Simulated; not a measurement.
**C₄H₇N: single points with varied inputs**

Aim: run C₄H₇N under a spread of inputs, and see what each costs and gives.

The runs use an electronic-structure code, Gaussian basis; the settings change from run to run.

## (1) The molecule

An earlier PBE0-D4 in a triple-zeta def2 set relaxation fixed the geometry.

12 atoms, charge 0, spin multiplicity 1.

Atoms are counted from 1 here; the program's logs count them from 0.

Bond lengths: C1–C2 1.200 Å, C1–H6 1.064 Å, C2–C3 1.454 Å, C3–N4 1.450 Å, C3–H7 1.097 Å, C3–H8 1.106 Å, N4–C5 1.445 Å, N4–H9 1.012 Å, C5–H10 1.091 Å, C5–H11 1.103 Å, C5–H12 1.094 Å. Angles: C2–C1–H6 179.4°, C1–C2–C3 178.8°, C2–C3–N4 111.9°, C2–C3–H7 109.0°, C2–C3–H8 108.4°, N4–C3–H7 108.4°, N4–C3–H8 112.9°, H7–C3–H8 106.0°, C3–N4–C5 112.2°, C3–N4–H9 109.3°, C5–N4–H9 110.6°, N4–C5–H10 109.6°, N4–C5–H11 114.1°, N4–C5–H12 109.5°, H10–C5–H11 108.4°, H10–C5–H12 107.5°, H11–C5–H12 107.5°.

Geometry (Å):

```xyz
12
C4H7N
C    -2.7766    0.8847    0.3385
C    -1.6373    0.7074    0.0071
C    -0.2473    0.5033   -0.3677
N     0.2920   -0.7183    0.1975
C     1.7101   -0.8532   -0.0458
H    -3.7907    1.0363    0.6231
H    -0.1768    0.4394   -1.4603
H     0.3279    1.4017   -0.0765
H     0.0964   -0.7421    1.1900
H     2.0814   -1.7544    0.4445
H     2.3099    0.0046    0.3028
H     1.8880   -0.9648   -1.1193
```

## (2) RPBE/ANO-RCC-VTZP

This run has charge -1, multiplicity 2, D4 dispersion.

The input, in.yaml:

```yaml
crystal:
  periodic: [false, false, false]
  atoms:
    - {symbol: C, position_ang: [-2.776592, 0.884739, 0.338467]}
    - {symbol: C, position_ang: [-1.637281, 0.707437, 0.007137]}
    - {symbol: C, position_ang: [-0.247283, 0.503346, -0.367660]}
    - {symbol: N, position_ang: [0.291955, -0.718290, 0.197479]}
    - {symbol: C, position_ang: [1.710087, -0.853180, -0.045798]}
    - {symbol: H, position_ang: [-3.790686, 1.036343, 0.623106]}
    - {symbol: H, position_ang: [-0.176824, 0.439390, -1.460298]}
    - {symbol: H, position_ang: [0.327910, 1.401674, -0.076459]}
    - {symbol: H, position_ang: [0.096414, -0.742076, 1.189975]}
    - {symbol: H, position_ang: [2.081386, -1.754364, 0.444501]}
    - {symbol: H, position_ang: [2.309895, 0.004588, 0.302768]}
    - {symbol: H, position_ang: [1.888018, -0.964809, -1.119320]}
basis:
  gaussian: {orbitals: ANO-RCC-VTZP}
total_charge: -1
magnetization: {spin_polarized: true, initial_magnetization: 1}
hamiltonian: {xc: {name: RPBE}, dispersion: d4}
output: {forces: true}
```

On the command line:

```sh
$ dft run in.yaml --threads 4 --pin off --events-out ev --progress --plain --max-ram 10444MiB
```

Output (excerpt; [...] marks lines left out):

```text
Functional definition: RPBE
  name "RPBE"
  cite "Hammer, Hansen & Nørskov, Phys. Rev. B 59, 7413 (1999) doi:10.1103/PhysRevB.59.7413"
  cite "Perdew, Burke & Ernzerhof, Phys. Rev. Lett. 77, 3865 (1996) doi:10.1103/PhysRevLett.77.3865"
[...]
1482 factors; their error is unknown
[...]
mean field -5754.26598118 eV, -211.4653744269 hartree, gradient 1.5e-5 eV, S^2 0.750071; 10 other end points of the search recorded, 0 dependent functions left out
[...]
reference -5754.26603403 eV, -211.4653763691 hartree; 20, 19 occupied and 228, 229 virtual orbitals, 1482 factors
Total energy: -5755.22845639 eV, -211.5007447384 hartree
Relativity: scalar
Atom 0 at    -2.776592     0.884739     0.338467 Å, force    -1.270111     0.206642     0.334809 eV/Å
Atom 1 at    -1.637281     0.707437     0.007137 Å, force     1.087538    -0.199700    -0.302610 eV/Å
Atom 2 at    -0.247283     0.503346    -0.367660 Å, force    -0.105615     0.226917    -0.026148 eV/Å
Atom 3 at     0.291955    -0.718290     0.197479 Å, force    -0.358014    -0.527697    -0.152744 eV/Å
Atom 4 at     1.710087    -0.853180    -0.045798 Å, force     0.257517     0.062165    -0.007833 eV/Å
Atom 5 at    -3.790686     1.036343     0.623106 Å, force    -0.243942     0.055833     0.082581 eV/Å
Atom 6 at    -0.176824     0.439390    -1.460298 Å, force     0.064902    -0.007832    -0.295980 eV/Å
Atom 7 at     0.327910     1.401674    -0.076459 Å, force     0.177376     0.249934     0.049203 eV/Å
Atom 8 at     0.096414    -0.742076     1.189975 Å, force    -0.030491     0.050627     0.363551 eV/Å
Atom 9 at     2.081386    -1.754364     0.444501 Å, force     0.165286    -0.242377     0.174634 eV/Å
Atom 10 at     2.309895     0.004588     0.302768 Å, force     0.182896     0.140580     0.073914 eV/Å
Atom 11 at     1.888018    -0.964809    -1.119320 Å, force     0.072658    -0.015092    -0.293377 eV/Å
Dipole moment:    -0.428646    -0.007411    -0.294764 e Å
```

It took 18 s on 4 threads of Arm Neoverse V2, shared host; peak memory 1.1 GiB.

Largest force 1.330 eV/Å, ⟨S²⟩ 0.750.

## (3) RPBE/def2-SVPD

Options: atoms shaken by 0.03 Å, density fitting with def2-universal-jkfit.

The input, in.yaml:

```yaml
crystal:
  periodic: [false, false, false]
  atoms:
    - {symbol: C, position_ang: [-2.760152, 0.904456, 0.283442]}
    - {symbol: C, position_ang: [-1.644041, 0.703141, 0.054259]}
    - {symbol: C, position_ang: [-0.271351, 0.463197, -0.334191]}
    - {symbol: N, position_ang: [0.287886, -0.718213, 0.197450]}
    - {symbol: C, position_ang: [1.714411, -0.855781, -0.024464]}
    - {symbol: H, position_ang: [-3.815607, 1.019613, 0.662858]}
    - {symbol: H, position_ang: [-0.188194, 0.451882, -1.440159]}
    - {symbol: H, position_ang: [0.333313, 1.374679, -0.097019]}
    - {symbol: H, position_ang: [0.144991, -0.749221, 1.203250]}
    - {symbol: H, position_ang: [2.137846, -1.746810, 0.461046]}
    - {symbol: H, position_ang: [2.311195, 0.015408, 0.336966]}
    - {symbol: H, position_ang: [1.828768, -0.922175, -1.119147]}
basis:
  gaussian: {orbitals: def2-SVPD, fitting: {mean_field: def2-universal-jkfit}}
hamiltonian: {xc: {name: RPBE}}
output: {forces: true}
```

The command is unchanged.

Output (excerpt; [...] marks lines left out):

```text
Functional definition: RPBE
  name "RPBE"
  cite "Hammer, Hansen & Nørskov, Phys. Rev. B 59, 7413 (1999) doi:10.1103/PhysRevB.59.7413"
  cite "Perdew, Burke & Ernzerhof, Phys. Rev. Lett. 77, 3865 (1996) doi:10.1103/PhysRevLett.77.3865"
[...]
503 factors; integrals over basis functions are off by at most 2.4e-1 eV
[...]
mean field -5745.92866800 eV, -211.1589838186 hartree, gradient 4.1e-5 eV, S^2 0.000000; 0 other end points of the search recorded, 0 dependent functions left out
[...]
reference -5745.92871237 eV, -211.1589854492 hartree; 19, 19 occupied and 137, 137 virtual orbitals, 503 factors
Total energy: -5745.92871237 eV, -211.1589854492 hartree
Atom 0 at    -2.760152     0.904456     0.283442 Å, force    -9.384090     1.423578     2.611676 eV/Å
Atom 1 at    -1.644041     0.703141     0.054259 Å, force     7.017130    -1.309550    -1.792782 eV/Å
Atom 2 at    -0.271351     0.463197    -0.334191 Å, force     0.374114     1.541598    -0.932790 eV/Å
Atom 3 at     0.287886    -0.718213     0.197450 Å, force     0.510828    -1.687488     1.215532 eV/Å
Atom 4 at     1.714411    -0.855781    -0.024464 Å, force     0.155090     0.340502    -0.571200 eV/Å
Atom 5 at    -3.815607     1.019613     0.662858 Å, force     1.469193    -0.051033    -0.705271 eV/Å
Atom 6 at    -0.188194     0.451882    -1.440159 Å, force    -0.203900    -0.232071    -0.256788 eV/Å
Atom 7 at     0.333313     1.374679    -0.097019 Å, force     0.068790     0.295518     0.289526 eV/Å
Atom 8 at     0.144991    -0.749221     1.203250 Å, force    -0.423187    -0.064317     0.371065 eV/Å
Atom 9 at     2.137846    -1.746810     0.461046 Å, force    -0.170407    -0.296105    -0.016439 eV/Å
Atom 10 at     2.311195     0.015408     0.336966 Å, force     0.069658     0.186662    -0.035822 eV/Å
Atom 11 at     1.828768    -0.922175    -1.119147 Å, force     0.516780    -0.147292    -0.176708 eV/Å
Dipole moment:     0.181933     0.071271     0.123452 e Å
```

Wall time 1 s (4 threads of Arm Neoverse V2, shared host).

Largest force 9.844 eV/Å, dipole 1.11 D.

## (4) SVWN5/pcseg-2

The input, in.yaml:

```yaml
crystal:
  periodic: [false, false, false]
  atoms:
    - {symbol: C, position_ang: [-2.776592, 0.884739, 0.338467]}
    - {symbol: C, position_ang: [-1.637281, 0.707437, 0.007137]}
    - {symbol: C, position_ang: [-0.247283, 0.503346, -0.367660]}
    - {symbol: N, position_ang: [0.291955, -0.718290, 0.197479]}
    - {symbol: C, position_ang: [1.710087, -0.853180, -0.045798]}
    - {symbol: H, position_ang: [-3.790686, 1.036343, 0.623106]}
    - {symbol: H, position_ang: [-0.176824, 0.439390, -1.460298]}
    - {symbol: H, position_ang: [0.327910, 1.401674, -0.076459]}
    - {symbol: H, position_ang: [0.096414, -0.742076, 1.189975]}
    - {symbol: H, position_ang: [2.081386, -1.754364, 0.444501]}
    - {symbol: H, position_ang: [2.309895, 0.004588, 0.302768]}
    - {symbol: H, position_ang: [1.888018, -0.964809, -1.119320]}
basis:
  gaussian: {orbitals: pcseg-2}
hamiltonian: {xc: {name: SVWN5}}
```

Launched as before.

Output:

```text
Functional definition: SVWN5
  name "SVWN5"
  cite "Dirac, Proc. Camb. Phil. Soc. 26, 376 (1930) doi:10.1017/S0305004100016108"
  cite "Slater, Phys. Rev. 81, 385 (1951) doi:10.1103/PhysRev.81.385"
  cite "Vosko, Wilk & Nusair, Can. J. Phys. 58, 1200 (1980) doi:10.1139/p80-159"
  exchange = slater_x
  correlation = vwn5_c
1156 factors; their error is unknown
mean field evaluation 1: about -5682.2139 eV, gradient 8.7e1 eV
mean field evaluation 2: about -5637.7005 eV, gradient 1.5e2 eV
mean field evaluation 4: about -5698.5877 eV, gradient 2.5e1 eV
mean field evaluation 8: about -5699.9543 eV, gradient 1.7e-1 eV
mean field evaluation 16: about -5699.8773 eV, gradient 3.4e-4 eV
mean field -5699.87728366 eV, -209.4666266588 hartree, gradient 6.1e-5 eV, S^2 0.000000; 0 other end points of the search recorded, 0 dependent functions left out
reference -5699.87733275 eV, -209.4666284629 hartree; 19, 19 occupied and 229, 229 virtual orbitals, 1156 factors
Total energy: -5699.87733275 eV, -209.4666284629 hartree
```

Run time: 0.85 s. Hardware: 4 threads of Arm Neoverse V2, shared host; peak memory 0.26 GiB.

## (5) wPBEh/6-31G

This run has a point charge of 1.00 e beside it.

Changes to in.yaml since step 4:

```diff
@@ -16,3 +16,3 @@
 basis:
-  gaussian: {orbitals: pcseg-2}
-hamiltonian: {xc: {name: SVWN5}}
+  gaussian: {orbitals: 6-31G, point_charges: [{charge: 1.00, position_ang: [5.679, -0.212, 0.016]}]}
+hamiltonian: {xc: {name: wPBEh}}
```

Launched as before.

Output (excerpt; [...] marks lines left out):

```text
Functional definition: wPBEh
  name "wPBEh"
  cite "Heyd, Scuseria & Ernzerhof, J. Chem. Phys. 118, 8207 (2003) doi:10.1063/1.1564060"
  cite "Krukau, Vydrov, Izmaylov & Scuseria, J. Chem. Phys. 125, 224106 (2006) doi:10.1063/1.2404663"
  cite "Heyd & Scuseria, J. Chem. Phys. 120, 7274 (2004) doi:10.1063/1.1668634"
  cite "Ernzerhof & Perdew, J. Chem. Phys. 109, 3313 (1998) doi:10.1063/1.476928"
  cite "Perdew, Burke & Ernzerhof, Phys. Rev. Lett. 77, 3865 (1996) doi:10.1103/PhysRevLett.77.3865"
  parent pbe
[...]
864 factors; integrals over basis functions are off by at most 1.9e-4 eV
117 factors; integrals over basis functions are off by at most 2.6e-7 eV
[...]
mean field -5741.46578734 eV, -210.9949759796 hartree, gradient 8.8e-6 eV, S^2 0.000000; 0 other end points of the search recorded, 0 dependent functions left out
reference -5741.46581352 eV, -210.9949769417 hartree; 19, 19 occupied and 40, 40 virtual orbitals, 864 factors
Total energy: -5741.46581352 eV, -210.9949769417 hartree
```

Wall time 0.65 s (4 threads of Arm Neoverse V2, shared host).

## (6) CCSD/def2-TZVP

Options: atoms shaken by 0.08 Å, a grid of angular degree 11, the search for lower states set to full.

The input, in.yaml:

```yaml
crystal:
  periodic: [false, false, false]
  atoms:
    - {symbol: C, position_ang: [-2.733525, 0.969052, 0.334454]}
    - {symbol: C, position_ang: [-1.659278, 0.768013, -0.047359]}
    - {symbol: C, position_ang: [-0.305568, 0.558469, -0.430868]}
    - {symbol: N, position_ang: [0.410193, -0.721942, 0.324354]}
    - {symbol: C, position_ang: [1.734827, -0.898811, -0.089237]}
    - {symbol: H, position_ang: [-3.765385, 0.956236, 0.731766]}
    - {symbol: H, position_ang: [-0.147447, 0.535388, -1.498081]}
    - {symbol: H, position_ang: [0.288950, 1.479967, -0.125183]}
    - {symbol: H, position_ang: [0.115491, -0.779571, 1.255767]}
    - {symbol: H, position_ang: [2.058646, -1.811400, 0.544138]}
    - {symbol: H, position_ang: [2.347366, -0.086180, 0.429291]}
    - {symbol: H, position_ang: [1.873604, -0.931424, -1.428579]}
basis:
  gaussian: {orbitals: def2-TZVP, final_grid: {core_spheres: 5, valence_spheres: 4, degree: 11}}
hamiltonian: {xc: {name: HF}}
correlation: {method: ccsd}
scf: {lower_state_search: full}
```

Same command.

Output (excerpt; [...] marks lines left out):

```text
Functional definition: HF
  name "HF"
  cite "Fock, Z. Phys. 61, 126 (1930) doi:10.1007/BF01340294"
  parent pbe
[...]
1342 factors; integrals over basis functions are off by at most 1.1e-3 eV
[...]
mean field -5711.93862426 eV, -209.9098727507 hartree, gradient 2.7e-6 eV, S^2 0.000000; 0 other end points of the search recorded, 0 dependent functions left out
5 core orbitals not correlated: weight in the atoms' cores, before any rotation towards them, 1.000 or more for the frozen orbitals, at most 0.000 for the correlated occupied ones
reference -5711.93862426 eV, -209.9098727507 hartree; 14, 14 occupied and 178, 178 virtual orbitals, 1342 factors
second order -22.98804261 eV of doubles, -0.00000000 eV of singles
cycle   1  -23.31916580 eV  change   -3.3e-1 eV  update   1.1e-1
[...]
cycle  10  -24.09035149 eV  change    3.2e-5 eV  update   1.7e-5
Total energy: -5736.02897575 eV, -210.7951768389 hartree
```

Run time: 15 s. Hardware: 4 threads of Arm Neoverse V2, shared host; peak memory 2.7 GiB.

T1 0.011.

## (7) B2GP-PLYP/6-31G

Set apart from the defaults: multiplicity 3.

The input, in.yaml:

```yaml
crystal:
  periodic: [false, false, false]
  atoms:
    - {symbol: C, position_ang: [-2.776592, 0.884739, 0.338467]}
    - {symbol: C, position_ang: [-1.637281, 0.707437, 0.007137]}
    - {symbol: C, position_ang: [-0.247283, 0.503346, -0.367660]}
    - {symbol: N, position_ang: [0.291955, -0.718290, 0.197479]}
    - {symbol: C, position_ang: [1.710087, -0.853180, -0.045798]}
    - {symbol: H, position_ang: [-3.790686, 1.036343, 0.623106]}
    - {symbol: H, position_ang: [-0.176824, 0.439390, -1.460298]}
    - {symbol: H, position_ang: [0.327910, 1.401674, -0.076459]}
    - {symbol: H, position_ang: [0.096414, -0.742076, 1.189975]}
    - {symbol: H, position_ang: [2.081386, -1.754364, 0.444501]}
    - {symbol: H, position_ang: [2.309895, 0.004588, 0.302768]}
    - {symbol: H, position_ang: [1.888018, -0.964809, -1.119320]}
basis:
  gaussian: {orbitals: 6-31G}
magnetization: {spin_polarized: true, initial_magnetization: 2}
hamiltonian: {xc: {name: B2GP-PLYP}}
output: {forces: true}
```

Same command.

Output (excerpt; [...] marks lines left out):

```text
Functional definition: B2GP-PLYP
  name "B2GP-PLYP"
  cite "Karton, Tarnopolsky, Lamère, Schatz & Martin, J. Phys. Chem. A 112, 12868 (2008) doi:10.1021/jp801805p"
  cite "Becke, Phys. Rev. A 38, 3098 (1988) doi:10.1103/PhysRevA.38.3098"
  cite "Lee, Yang & Parr, Phys. Rev. B 37, 785 (1988) doi:10.1103/PhysRevB.37.785"
[...]
864 factors; integrals over basis functions are off by at most 1.9e-4 eV
[...]
mean field -5726.10222651 eV, -210.4303755327 hartree, gradient 3.1e-8 eV, S^2 2.010013; 4 other end points of the search recorded, 0 dependent functions left out
5 core orbitals not correlated: weight in the atoms' cores, before any rotation towards them, 1.000 or more for the frozen orbitals, at most 0.000 for the correlated occupied ones
reference -5726.10232917 eV, -210.4303793054 hartree; 15, 13 occupied and 39, 41 virtual orbitals, 864 factors
[...]
Atom 2 at    -0.247283     0.503346    -0.367660 Å, force    -1.314146     1.061050    -0.345393 eV/Å
Atom 3 at     0.291955    -0.718290     0.197479 Å, force     0.296647    -0.603248     0.519352 eV/Å
Atom 4 at     1.710087    -0.853180    -0.045798 Å, force     0.884892    -0.418052    -0.289556 eV/Å
Atom 5 at    -3.790686     1.036343     0.623106 Å, force     0.164112    -0.004239    -0.066563 eV/Å
Atom 6 at    -0.176824     0.439390    -1.460298 Å, force     0.238353    -0.178541    -0.193055 eV/Å
Atom 7 at     0.327910     1.401674    -0.076459 Å, force     0.131489     0.035276     0.048225 eV/Å
Atom 8 at     0.096414    -0.742076     1.189975 Å, force    -0.190564    -0.205333     0.210343 eV/Å
Atom 9 at     2.081386    -1.754364     0.444501 Å, force     0.039636    -0.011389     0.007637 eV/Å
Atom 10 at     2.309895     0.004588     0.302768 Å, force     0.047893     0.058023     0.015095 eV/Å
Atom 11 at     1.888018    -0.964809    -1.119320 Å, force     0.017898     0.007993    -0.004232 eV/Å
Dipole moment:     0.113802     0.198816     0.137081 e Å
```

It took 6 s on 4 threads of Arm Neoverse V2, shared host.

Largest force 14.395 eV/Å, dipole 1.28 D, ⟨S²⟩ 2.010.

## (8) SPW92/def2-SVP

Set apart from the defaults: charge +1, multiplicity 2, atoms shaken by 0.15 Å, a point charge of 2.00 e beside it, high accuracy.

The input, in.yaml:

```yaml
crystal:
  periodic: [false, false, false]
  atoms:
    - {symbol: C, position_ang: [-2.759766, 0.766488, 0.518834]}
    - {symbol: C, position_ang: [-1.469329, 0.552530, 0.070535]}
    - {symbol: C, position_ang: [-0.352802, 0.538166, -0.396138]}
    - {symbol: N, position_ang: [0.436602, -0.878114, 0.040998]}
    - {symbol: C, position_ang: [1.412411, -0.990204, 0.095907]}
    - {symbol: H, position_ang: [-3.797934, 0.672685, 0.953717]}
    - {symbol: H, position_ang: [-0.036389, 0.368832, -1.533171]}
    - {symbol: H, position_ang: [0.250592, 1.469467, -0.100056]}
    - {symbol: H, position_ang: [0.278198, -0.671071, 1.117769]}
    - {symbol: H, position_ang: [2.241920, -1.710035, 0.631155]}
    - {symbol: H, position_ang: [2.319653, 0.159218, 0.262831]}
    - {symbol: H, position_ang: [1.855826, -0.795569, -0.955997]}
basis:
  gaussian: {orbitals: def2-SVP, point_charges: [{charge: 2.00, position_ang: [6.852, -0.275, 0.482]}]}
total_charge: 1
magnetization: {spin_polarized: true, initial_magnetization: 1}
hamiltonian: {xc: {name: SPW92}}
accuracy: high
output: {forces: true}
```

Launched as before.

Output (excerpt; [...] marks lines left out):

```text
Functional definition: SPW92
  name "SPW92"
  cite "Dirac, Proc. Camb. Phil. Soc. 26, 376 (1930) doi:10.1017/S0305004100016108"
  cite "Slater, Phys. Rev. 81, 385 (1951) doi:10.1103/PhysRev.81.385"
  cite "Perdew & Wang, Phys. Rev. B 45, 13244 (1992) doi:10.1103/PhysRevB.45.13244"
[...]
2586 factors; integrals over basis functions are off by at most 3.3e-9 eV
[...]
mean field -5667.57118045 eV, -208.2793992637 hartree, gradient 1.7e-8 eV, S^2 0.754891; 4 other end points of the search recorded, 0 dependent functions left out
[...]
reference -5667.57118385 eV, -208.2793993886 hartree; 19, 18 occupied and 86, 87 virtual orbitals, 2586 factors
Total energy: -5667.57118385 eV, -208.2793993886 hartree
Atom 0 at    -2.759766     0.766488     0.518834 Å, force     7.679230    -1.959745    -2.272055 eV/Å
Atom 1 at    -1.469329     0.552530     0.070535 Å, force   -21.295627     1.913901     7.239794 eV/Å
Atom 2 at    -0.352802     0.538166    -0.396138 Å, force    13.050573    -0.574849    -7.706240 eV/Å
Atom 3 at     0.436602    -0.878114     0.040998 Å, force   -54.000357     8.684326     5.477424 eV/Å
Atom 4 at     1.412411    -0.990204     0.095907 Å, force    58.223378    -7.212879    -2.642012 eV/Å
Atom 5 at    -3.797934     0.672685     0.953717 Å, force     0.754158     0.320757    -0.442232 eV/Å
Atom 6 at    -0.036389     0.368832    -1.533171 Å, force    -1.224917     0.725495     1.075306 eV/Å
Atom 7 at     0.250592     1.469467    -0.100056 Å, force     0.472145    -0.825212     0.186562 eV/Å
Atom 8 at     0.278198    -0.671071     1.117769 Å, force    -2.597278    -1.708688    -0.517635 eV/Å
Atom 9 at     2.241920    -1.710035     0.631155 Å, force    -2.259541     0.843970    -0.038286 eV/Å
Atom 10 at     2.319653     0.159218     0.262831 Å, force    -0.449504     0.021765     0.189712 eV/Å
Atom 11 at     1.855826    -0.795569    -0.955997 Å, force     1.081016    -0.265435    -0.577828 eV/Å
Dipole moment:    -0.377416     0.093181     0.230068 e Å
```

Wall time 3 s (4 threads of Arm Neoverse V2, shared host); peak memory 0.35 GiB.

Largest force 58.728 eV/Å, ⟨S²⟩ 0.755.

[end of part 1 of 2]
